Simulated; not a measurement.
C$_{2}$H$_{4}$ClF, singlet: a relaxation.

in.yaml

```yaml
crystal:
  periodic: [false, false, false]
  atoms:
    - {symbol: F, position_ang: [-1.027677, -0.897159, 1.042200]}
    - {symbol: C, position_ang: [0.253161, -0.594720, 0.120959]}
    - {symbol: Cl, position_ang: [0.301759, -1.743366, -1.127594]}
    - {symbol: H, position_ang: [0.976103, -0.821954, 0.935348]}
    - {symbol: C, position_ang: [-0.020886, 0.829382, -0.242732]}
    - {symbol: H, position_ang: [0.582217, 1.550163, 0.313865]}
    - {symbol: H, position_ang: [-0.175079, 1.054955, -1.294840]}
    - {symbol: H, position_ang: [-0.889397, 0.622600, 0.252795]}
basis:
  gaussian: {orbitals: def2-TZVP}
hamiltonian: {xc: pbe0, dispersion: d4}
relax: {f_tol: 0.005, max_steps: 200}
```

Launched with

```bash
dft run in.yaml --threads 2 --pin off --events-out ev --progress --plain --max-ram 4352MiB
```

What the program printed:

```
Functional definition: PBE0
  name "PBE0"
  cite "Adamo & Barone, J. Chem. Phys. 110, 6158 (1999) doi:10.1063/1.478522"
  cite "Perdew, Burke & Ernzerhof, Phys. Rev. Lett. 77, 3865 (1996) doi:10.1103/PhysRevLett.77.3865"
  parent pbe
  parameter a = 0.25
  parameter kappa = 0.804
  parameter beta = 0.06672455060314922
  exchange = (1 - a)*pbe_x(kappa = kappa, mu = beta*pi^2/3) + a*exact_x
  correlation = pbe_c(beta = beta)
960 factors; their error is unknown
mean field evaluation 1: about -17365.2714 eV, gradient 5.0e1 eV
mean field evaluation 2: about -17363.3131 eV, gradient 5.9e1 eV
mean field evaluation 4: about -17370.3601 eV, gradient 4.0e0 eV
mean field evaluation 8: about -17370.3865 eV, gradient 5.4e-2 eV
mean field evaluation 16: about -17370.4232 eV, gradient 1.3e-4 eV
mean field -17370.42324045 eV, -638.3512799909 hartree, gradient 2.6e-5 eV, S^2 0.000000; 0 other end points of the search recorded, 0 dependent functions left out
the calculation of the forces begins
reference -17370.42326389 eV, -638.3512808520 hartree; 21, 21 occupied and 133, 133 virtual orbitals, 960 factors
relax step   1: F+E_penalty+E_count = -17370.52889687 eV  Δ(F+E_penalty+E_count) = +0.000e0 eV  max|allowed force component| = 3.482e0 eV/Å  Δτ_max = 0.0000 Å  (28 SCF iters, accepted)
relax step   2: F+E_penalty+E_count = -17371.33227638 eV  Δ(F+E_penalty+E_count) = -8.034e-1 eV  max|allowed force component| = 2.300e0 eV/Å  Δτ_max = 0.1949 Å  (30 SCF iters, accepted)
relax step   3: F+E_penalty+E_count = -17371.64546151 eV  Δ(F+E_penalty+E_count) = -3.132e-1 eV  max|allowed force component| = 3.633e0 eV/Å  Δτ_max = 0.1913 Å  (35 SCF iters, accepted)
relax step   4: F+E_penalty+E_count = -17371.94123365 eV  Δ(F+E_penalty+E_count) = -2.958e-1 eV  max|allowed force component| = 8.473e-1 eV/Å  Δτ_max = 0.1814 Å  (37 SCF iters, accepted)
relax step   5: F+E_penalty+E_count = -17371.97346711 eV  Δ(F+E_penalty+E_count) = -3.223e-2 eV  max|allowed force component| = 3.748e-1 eV/Å  Δτ_max = 0.0350 Å  (31 SCF iters, accepted)
relax step   6: F+E_penalty+E_count = -17371.98964728 eV  Δ(F+E_penalty+E_count) = -1.618e-2 eV  max|allowed force component| = 1.441e-1 eV/Å  Δτ_max = 0.0852 Å  (31 SCF iters, accepted)
relax step   7: F+E_penalty+E_count = -17372.00565083 eV  Δ(F+E_penalty+E_count) = -1.600e-2 eV  max|allowed force component| = 6.793e-2 eV/Å  Δτ_max = 0.0631 Å  (31 SCF iters, accepted)
relax step   8: F+E_penalty+E_count = -17372.03754848 eV  Δ(F+E_penalty+E_count) = -3.190e-2 eV  max|allowed force component| = 6.134e-1 eV/Å  Δτ_max = 0.1952 Å  (36 SCF iters, accepted)
relax step   9: F+E_penalty+E_count = -17372.11910799 eV  Δ(F+E_penalty+E_count) = -8.156e-2 eV  max|allowed force component| = 2.047e-1 eV/Å  Δτ_max = 0.1995 Å  (36 SCF iters, accepted)
relax step  10: F+E_penalty+E_count = -17372.12890182 eV  Δ(F+E_penalty+E_count) = -9.794e-3 eV  max|allowed force component| = 1.567e-1 eV/Å  Δτ_max = 0.0910 Å  (30 SCF iters, accepted)
relax step  11: F+E_penalty+E_count = -17372.13213075 eV  Δ(F+E_penalty+E_count) = -3.229e-3 eV  max|allowed force component| = 2.786e-2 eV/Å  Δτ_max = 0.0242 Å  (31 SCF iters, accepted)
relax step  12: F+E_penalty+E_count = -17372.13224092 eV  Δ(F+E_penalty+E_count) = -1.102e-4 eV  max|allowed force component| = 1.037e-2 eV/Å  Δτ_max = 0.0047 Å  (32 SCF iters, accepted)
relax step  13: F+E_penalty+E_count = -17372.13224956 eV  Δ(F+E_penalty+E_count) = -8.644e-6 eV  max|allowed force component| = 1.606e-3 eV/Å  Δτ_max = 0.0009 Å  (32 SCF iters, accepted)
Total energy: -17372.13227346 eV, -638.4140857954 hartree
Atom 0 at    -0.541504    -0.973507     1.332162 Å, force     0.000407    -0.000538     0.000726 eV/Å
Atom 1 at     0.187338    -0.631558     0.232561 Å, force     0.000495    -0.000053    -0.001606 eV/Å
Atom 2 at    -0.208077    -1.769955    -1.081756 Å, force    -0.000147     0.000405     0.000296 eV/Å
Atom 3 at     1.239928    -0.799696     0.464450 Å, force    -0.000674    -0.000086     0.000793 eV/Å
Atom 4 at    -0.114480     0.781485    -0.166578 Å, force     0.000048     0.000307     0.000949 eV/Å
Atom 5 at     0.128891     1.447218     0.664416 Å, force     0.000038    -0.000089    -0.000315 eV/Å
Atom 6 at     0.480540     1.062939    -1.035191 Å, force     0.000239     0.000060    -0.000380 eV/Å
Atom 7 at    -1.172435     0.882974    -0.410064 Å, force    -0.000406    -0.000006    -0.000463 eV/Å
Dipole moment:     0.235435     0.388782    -0.023765 e Å

[the SCF lines of later steps are left out]
```

The run took about 36 s on 2 CPU threads of an Arm Neoverse V2 (shared host).
